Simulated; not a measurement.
ZrO$_{2}$: computed property card

ZrO2:
```xyz
6
Lattice="3.6011 0.0000 0.0000 0.0000 3.6011 0.0000 0.0000 0.0000 5.2300" Properties=species:S:1:pos:R:3 pbc="T T T"
Zr     0.0000     0.0000     0.0000
Zr     1.8005     1.8005     2.6150
O      0.0000     1.8005     1.5880
O      0.0000     1.8005     4.2030
O      1.8005     0.0000     1.0270
O      1.8005     0.0000     3.6420
```

Space group P4_2/nmc (No. 137); conventional cell a = 3.6011 Å, b = 3.6011 Å, c = 5.2300 Å, α = 90.00°, β = 90.00°, γ = 90.00°.

Method: DFT-r²SCAN with PAW potentials. Geometry: relaxed at this level of theory. Other levels are named where they apply.

### Cell and energy

```
Quantity                                                      Result
-----------------------------------------------------  -------------
Volume per atom                                             11.30 Å³
Density                                                   6.03 g/cm³
Formation energy from the elements (no fitted shifts)  -3.69 eV/atom
```

### Electronic structure

```
Quantity                                                                            Value
------------------------------------------------  ---------------------------------------
Band gap                                                               4.60 eV (indirect)
Valence-band maximum                              on the M–Γ line, 54 % of the way from M
Conduction-band minimum                                                              at Γ
Smallest direct gap on the standard path                                          4.72 eV
Electron effective mass                             0.63, 0.63, 2.2 mₑ (principal values)
Electron effective mass with spin–orbit coupling    0.63, 0.63, 2.2 mₑ (principal values)
Hole effective mass                                  0.71, 2.1, 9.9 mₑ (principal values)
Hole effective mass with spin–orbit coupling         0.72, 2.1, 8.7 mₑ (principal values)
HSE06 gap on the r²SCAN cell                                                      5.72 eV
Gap with spin–orbit coupling                                                      4.60 eV
```

### Mechanics

```
Item                                                                                                      Result
--------------------------------------------  ------------------------------------------------------------------
Bulk modulus (Birch–Murnaghan fit)                                                                       179 GPa
Pressure derivative B′                                                                                       5.9
Elastic constants (relaxed ions, GPa)         C11 = 375, C12 = 228, C13 = 63.2, C33 = 297, C44 = 26.8, C66 = 170
Mechanical stability                                                      stable (all eigenvalues of C positive)
Hill bulk and shear moduli                                                                      188 and 70.2 GPa
Young's modulus                                                                                          187 GPa
Poisson's ratio                                                                                             0.33
Debye temperature from the elastic constants                                                               508 K
```

### Dielectric response

```
Quantity                                                                     Result
--------------------------------------------------------  -------------------------
Electronic dielectric constant ε∞ (DFPT)                  5.27 (xx = yy), 4.68 (zz)
Static dielectric constant ε0 (ions relaxed, cell fixed)  76.3 (xx = yy), 17.9 (zz)
Born charges (a third of the trace)                             Zr +5.44, O -2.72 e
```

### Phonons

```
Quantity                                                             Value
--------------------------------------------------  ----------------------
Highest zone-centre frequency (without LO–TO term)                646 cm⁻¹
Zone-centre stability                               no imaginary mode at Γ
```

### Charges

```
Item                         Value
-------------  -------------------
Bader charges  Zr +2.70, O -1.35 e
```

Measured values beside these (the calculation is for a static lattice, so differences also hold thermal and zero-point effects unless the basis says static lattice):

```tsv
quantity	measured	r²SCAN	basis and source
ε∞	4.90	5.07	temperature not stated; as given in Matteo Gerosa, Carlo Enrico Bottani, Lucia Caramella et al., Physical Review B (2015), arXiv:1508.02174
```

This is a known high-temperature phase of the composition, computed here at zero pressure and temperature. The cell was relaxed with r²SCAN under the symmetry of its start. No spin polarisation was allowed. The references are the lowest solids computed at this level, not always the standard phases (solids in place of the gases). Spin–orbit coupling is left out wherever it is not named.

Potentials: the earlier of the program's two PAW sets. The files were generated under PBE; for other functionals the program regenerates the frozen cores, and for LDA and PBEsol the local potential too.
